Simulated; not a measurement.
**BSiO (doublet): correlated methods under varied settings at a displaced geometry (v1)**

What do other methods and options give for BSiO (doublet) at this geometry, and how long do they take?

Method: the settings change from run to run; program: unnamed code, Gaussian basis.

29 further runs of the same task are left out: 6 for a known fault of the program, 8 that didn't finish, 15 set aside as unsound or not needed.

## 1. What is computed

The geometry is a PBE0/def2-TZVP stationary point (not a proven minimum) with its atoms shifted at random (size 0.040 Å).

3 atoms, charge 0, spin multiplicity 2.

Atoms are counted from 1 here; the program's logs count them from 0.

Bond lengths: B1–O2 1.281 Å, O2–Si3 1.639 Å. Angles: B1–O2–Si3 176.7°.

## 2. CASCI(7,4)/STO-3G

Contents of in.yaml:

```yaml
crystal:
  periodic: [false, false, false]
  atoms:
    - {symbol: B, position_ang: [-0.015433, -0.009008, -1.399760]}
    - {symbol: O, position_ang: [-0.016266, -0.025151, -0.118713]}
    - {symbol: Si, position_ang: [0.031698, 0.034159, 1.518473]}
basis:
  gaussian: {orbitals: STO-3G}
magnetization: {spin_polarized: false, initial_magnetization: 1}
correlation: {active_space: {window: {electrons: 7, orbitals: 4}, fixed_orbitals: true, states: [{multiplicity: 2, weights: [0.5, 1]}], root: 0}}
output: {forces: true}
```

Started as:

```bash
> dft run in.yaml --threads 1 --pin off --events-out ev --progress --plain --max-ram 2393MiB
```

Log:

```text
Functional definition: HF
  name "HF"
  cite "Fock, Z. Phys. 61, 126 (1930) doi:10.1007/BF01340294"
  parent pbe
  exchange = exact_x
  correlation = 0
322 factors; integrals over basis functions are off by at most 5.2e-8 eV
mean field evaluation 1: about -10440.7184 eV, gradient 1.3e1 eV
mean field evaluation 2: about -10440.7681 eV, gradient 1.3e1 eV
mean field evaluation 4: about -10441.7112 eV, gradient 1.3e0 eV
mean field evaluation 8: about -10441.7200 eV, gradient 1.3e-2 eV
mean field evaluation 16: about -10441.7197 eV, gradient 5.9e-3 eV
mean field evaluation 32: about -10441.7199 eV, gradient 3.9e-2 eV
mean field evaluation 64: about -10441.7200 eV, gradient 6.9e-4 eV
mean field evaluation 96: about -10441.7189 eV, gradient 4.1e-1 eV
mean field -10441.71998249 eV, -383.7261317047 hartree, gradient 1.5e-6 eV, S^2 0.750000; 6 other end points of the search recorded, 0 dependent functions left out
reference -10441.71998249 eV, -383.7261317047 hartree; 14, 13 occupied and 5, 6 virtual orbitals, 322 factors
state -10441.71998249 eV, -383.7261317047 hartree
state -10434.60470997 eV, -383.4646502624 hartree
the calculation of the forces begins
Total energy: -10441.71998249 eV, -383.7261317047 hartree
Atom 0 at    -0.015433    -0.009008    -1.399760 Å, force    -0.005929    -0.030777     1.829077 eV/Å
Atom 1 at    -0.016266    -0.025151    -0.118713 Å, force    -0.017026     0.003853    -2.739210 eV/Å
Atom 2 at     0.031698     0.034159     1.518473 Å, force     0.022955     0.026924     0.910132 eV/Å
Dipole moment:     0.009280     0.006949     0.708940 e Å
```

Run time: 0.42 s. Hardware: 1 thread of Arm Neoverse V2, shared host.

From the report: 1 determinant; active occupations (of the averaged states) 2.00, 2.00, 1.67, 1.33. With so small a space the active step adds no correlation: the energy is the mean field's.

## 3. CCSD(T) on ROHF/cc-pVDZ

Contents of in.yaml:

```yaml
crystal:
  periodic: [false, false, false]
  atoms:
    - {symbol: B, position_ang: [-0.015433, -0.009008, -1.399760]}
    - {symbol: O, position_ang: [-0.016266, -0.025151, -0.118713]}
    - {symbol: Si, position_ang: [0.031698, 0.034159, 1.518473]}
basis:
  gaussian: {orbitals: cc-pVDZ}
magnetization: {spin_polarized: false, initial_magnetization: 1}
correlation: {method: ccsd_t, electrons: outside_noble_gas}
accuracy: high
scf: {lower_state_search: off}
```

The command is unchanged.

Log, shortened:

```text
Functional definition: HF
  name "HF"
  cite "Fock, Z. Phys. 61, 126 (1930) doi:10.1007/BF01340294"
  parent pbe
[...]
905 factors; integrals over basis functions are off by at most 3.6e-9 eV
[...]
mean field -10569.82366821 eV, -388.4338553230 hartree, gradient 2.4e-8 eV, S^2 0.750000; 0 other end points of the search recorded, 0 dependent functions left out
7 core orbitals not correlated: weight in the atoms' cores, before any rotation towards them, 1.000 or more for the frozen orbitals, at most 0.000 for the correlated occupied ones
reference -10569.82366821 eV, -388.4338553230 hartree; 7, 6 occupied and 32, 33 virtual orbitals, 905 factors
second order -8.04494705 eV of doubles, -0.06510661 eV of singles
cycle   1  -8.44524696 eV  change   -3.3e-1 eV  update   1.0e-1
[...]
cycle  25  -8.92729582 eV  change  -3.8e-10 eV  update   1.3e-9
perturbative correction -0.27313694 eV, -0.0100375975 hartree
Total energy: -10579.02410098 eV, -388.7719649908 hartree
Checks for a lower state left out: stability, starts, cluster_reference, orbital_swaps, neighbouring_geometries, increment
```

It took 1.9 s on 1 thread of Arm Neoverse V2, shared host.

From the report: correlation -9.2004 eV; T1 0.022; largest double amplitude 0.11.

## 4. MP2 on ROHF/cc-pVDZ

in.yaml: that of step 3 with these lines changed.

```diff
@@ -7,6 +7,4 @@
 basis:
-  gaussian: {orbitals: cc-pVDZ}
+  gaussian: {orbitals: cc-pVDZ, fitting: {mean_field: def2-universal-jkfit}}
 magnetization: {spin_polarized: false, initial_magnetization: 1}
-correlation: {method: ccsd_t, electrons: outside_noble_gas}
-accuracy: high
-scf: {lower_state_search: off}
+correlation: {method: mp2, electrons: all}
```

Launched as before.

Log:

```text
Functional definition: HF
  name "HF"
  cite "Fock, Z. Phys. 61, 126 (1930) doi:10.1007/BF01340294"
  parent pbe
  exchange = exact_x
  correlation = 0
280 factors; integrals over basis functions are off by at most 8.9e-2 eV
mean field evaluation 1: about -10567.9663 eV, gradient 2.9e1 eV
mean field evaluation 2: about -10568.9823 eV, gradient 2.1e1 eV
mean field evaluation 4: about -10569.8219 eV, gradient 3.7e-1 eV
mean field evaluation 8: about -10569.8225 eV, gradient 1.9e-1 eV
mean field evaluation 16: about -10569.8227 eV, gradient 1.0e-3 eV
mean field evaluation 32: about -10569.8227 eV, gradient 1.1e-2 eV
mean field -10569.82278633 eV, -388.4338229144 hartree, gradient 2.5e-10 eV, S^2 0.750000; 6 other end points of the search recorded, 0 dependent functions left out
mean field evaluation 64: about -10569.9437 eV, gradient 2.4e-1 eV
mean field evaluation 96: about -10569.8971 eV, gradient 5.3e-1 eV
reference -10569.82278633 eV, -388.4338229144 hartree; 14, 13 occupied and 32, 33 virtual orbitals, 280 factors
second order -8.33701641 eV of doubles, -0.06527297 eV of singles
Total energy: -10578.22507571 eV, -388.7426013538 hartree
```

Run time: 1.8 s. Hardware: 1 thread of Arm Neoverse V2, shared host.

## 5. HF/cc-pVDZ

in.yaml: that of step 4 with these lines changed.

```diff
@@ -7,4 +7,5 @@
 basis:
-  gaussian: {orbitals: cc-pVDZ, fitting: {mean_field: def2-universal-jkfit}}
+  gaussian: {orbitals: cc-pVDZ}
 magnetization: {spin_polarized: false, initial_magnetization: 1}
-correlation: {method: mp2, electrons: all}
+hamiltonian: {xc: hf}
+output: {forces: true, orbitals: {seedname: orbitals}}
```

Same command.

Log, shortened:

```text
Functional definition: HF
  name "HF"
  cite "Fock, Z. Phys. 61, 126 (1930) doi:10.1007/BF01340294"
  parent pbe
[...]
445 factors; integrals over basis functions are off by at most 7.5e-4 eV
[...]
mean field -10569.82375742 eV, -388.4338586013 hartree, gradient 6.7e-11 eV, S^2 0.750000; 2 other end points of the search recorded, 0 dependent functions left out
[...]
reference -10569.82375742 eV, -388.4338586013 hartree; 14, 13 occupied and 32, 33 virtual orbitals, 445 factors
Total energy: -10569.82375742 eV, -388.4338586013 hartree
Atom 0 at    -0.015433    -0.009008    -1.399760 Å, force    -0.005679    -0.000810    -0.732103 eV/Å
Atom 1 at    -0.016266    -0.025151    -0.118713 Å, force    -0.057622    -0.075568    -1.592997 eV/Å
Atom 2 at     0.031698     0.034159     1.518473 Å, force     0.063301     0.076378     2.325100 eV/Å
Dipole moment:     0.007768     0.005627     0.609868 e Å
```

Wall time 1.4 s (1 thread of Arm Neoverse V2, shared host).

## 6. CCSD(T) on UHF/cc-pVDZ

in.yaml: that of step 5 with these lines changed.

```diff
@@ -8,4 +8,4 @@
   gaussian: {orbitals: cc-pVDZ}
-magnetization: {spin_polarized: false, initial_magnetization: 1}
-hamiltonian: {xc: hf}
-output: {forces: true, orbitals: {seedname: orbitals}}
+magnetization: {spin_polarized: true, initial_magnetization: 1}
+correlation: {method: ccsd_t, electrons: all}
+output: {forces: true}
```

The command is unchanged.

Log, shortened:

```text
Functional definition: HF
  name "HF"
  cite "Fock, Z. Phys. 61, 126 (1930) doi:10.1007/BF01340294"
  parent pbe
[...]
445 factors; integrals over basis functions are off by at most 7.5e-4 eV
[...]
mean field -10569.94628437 eV, -388.4383613838 hartree, gradient 3.2e-11 eV, S^2 0.769901; 16 other end points of the search recorded, 0 dependent functions left out
determinant -10569.94628437 eV, -388.4383613838 hartree, with singles and doubles -10579.02286883 eV, -388.7719197102 hartree
determinant -10569.94609027 eV, -388.4383542507 hartree, with singles and doubles -10579.02289881 eV, -388.7719208118 hartree
determinant -10567.58938743 eV, -388.3517470185 hartree, with singles and doubles -10576.02108516 eV, -388.6616061952 hartree
determinant -10567.58868602 eV, -388.3517212425 hartree, with singles and doubles -10576.01979049 eV, -388.6615586168 hartree
[...]
determinant -10569.94628437 eV, -388.4383613838 hartree, with singles and doubles -10579.02281791 eV, -388.7719178390 hartree
determinant -10569.94609027 eV, -388.4383542507 hartree, with singles and doubles -10579.02284742 eV, -388.7719189235 hartree
reference -10569.94628437 eV, -388.4383613838 hartree; 14, 13 occupied and 32, 33 virtual orbitals, 445 factors
second order -8.26619719 eV of doubles, -0.00000000 eV of singles
cycle   1  -9.07652672 eV  change    6.8e-6 eV  update   3.8e-6
[...]
cycle   5  -9.07652264 eV  change    3.3e-9 eV  update   2.1e-9
perturbative correction -0.27737601 eV, -0.0101933803 hartree
[...]
Total energy: -10579.30018302 eV, -388.7821108188 hartree
Atom 0 at    -0.015433    -0.009008    -1.399760 Å, force    -0.006979     0.011215    -1.957693 eV/Å
Atom 1 at    -0.016266    -0.025151    -0.118713 Å, force    -0.072987    -0.107553    -0.992225 eV/Å
Atom 2 at     0.031698     0.034159     1.518473 Å, force     0.079966     0.096338     2.949918 eV/Å
Dipole moment:     0.008081     0.005941     0.626933 e Å
```

It took 40 s on 1 thread of Arm Neoverse V2, shared host; peak memory 0.27 GiB.

From the report: ⟨S²⟩ of the determinant 0.770 (pure doublet: 0.75); correlation -9.3539 eV; T1 0.014; largest double amplitude 0.10.

## 7. CISD/pcseg-2

Contents of in.yaml:

```yaml
crystal:
  periodic: [false, false, false]
  atoms:
    - {symbol: B, position_ang: [-0.015433, -0.009008, -1.399760]}
    - {symbol: O, position_ang: [-0.016266, -0.025151, -0.118713]}
    - {symbol: Si, position_ang: [0.031698, 0.034159, 1.518473]}
basis:
  gaussian: {orbitals: pcseg-2}
magnetization: {spin_polarized: false, initial_magnetization: 1}
correlation: {active_space: {ras: {orbitals: [6, 1, 80], electrons: 13, max_holes: 2, max_particles: 2}, fixed_orbitals: true}}
```

The command is unchanged.

Log:

```text
Functional definition: HF
  name "HF"
  cite "Fock, Z. Phys. 61, 126 (1930) doi:10.1007/BF01340294"
  parent pbe
  exchange = exact_x
  correlation = 0
594 factors; integrals over basis functions are off by at most 1.3e-3 eV
mean field evaluation 1: about -10568.5043 eV, gradient 3.6e1 eV
mean field evaluation 2: about -10568.5114 eV, gradient 3.6e1 eV
mean field evaluation 4: about -10571.0284 eV, gradient 2.8e0 eV
mean field evaluation 8: about -10571.0614 eV, gradient 1.3e-1 eV
mean field evaluation 16: about -10571.0613 eV, gradient 3.0e-1 eV
mean field evaluation 32: about -10571.0617 eV, gradient 3.8e-3 eV
mean field evaluation 64: about -10571.0623 eV, gradient 3.9e-3 eV
mean field -10571.06168093 eV, -388.4793514513 hartree, gradient 1.3e-10 eV, S^2 0.750000; 6 other end points of the search recorded, 0 dependent functions left out
reference -10571.06168093 eV, -388.4793514513 hartree; 14, 13 occupied and 80, 81 virtual orbitals, 594 factors
state -10580.52835312 eV, -388.8272452374 hartree
Total energy: -10580.52835312 eV, -388.8272452374 hartree
```

Run time: 37 s. Hardware: 1 thread of Arm Neoverse V2, shared host; peak memory 0.49 GiB.

From the report: 308,420 determinants.

## 8. The runs in one table

Where basis and cores are those of an earlier UCCSDT(Q)/cc-pVDZ run (-10579.0734 eV), and the state is the same kind, the miss against it is given.

```
                                        level         correlated  functions  energy (eV)  from UCCSDT(Q) (meV)    time
CASCI(7,4)/STO-3G (lowest root of an average)                            19  -10441.7200                        0.42 s
                      CCSD(T) on ROHF/cc-pVDZ  outside noble gas         46  -10579.0241                  49.3   1.9 s
                          MP2 on ROHF/cc-pVDZ                all         46  -10578.2251                         1.8 s
                                   HF/cc-pVDZ                            46  -10569.8238                9249.6   1.4 s
                       CCSD(T) on UHF/cc-pVDZ                all         46  -10579.3002                          40 s
                                 CISD/pcseg-2            valence         94  -10580.5284                          37 s
```

## 9. What came out

| quantity | value |
| --- | --- |
| runs | 6 |
| quickest | CASCI(7,4)/STO-3G (lowest root of an average), 0.42 s |
| slowest | CCSD(T) on UHF/cc-pVDZ, 40 s |

**Reading.** Total energies in different bases, with other cores or another treatment of relativity can't be set against each other. CCSD(T) on UHF/cc-pVDZ took 95 times as long as CASCI(7,4)/STO-3G (lowest root of an average); the jobs differ in more than the method. Hartree-Fock, CASSCF and CASCI lack dynamic correlation by design.
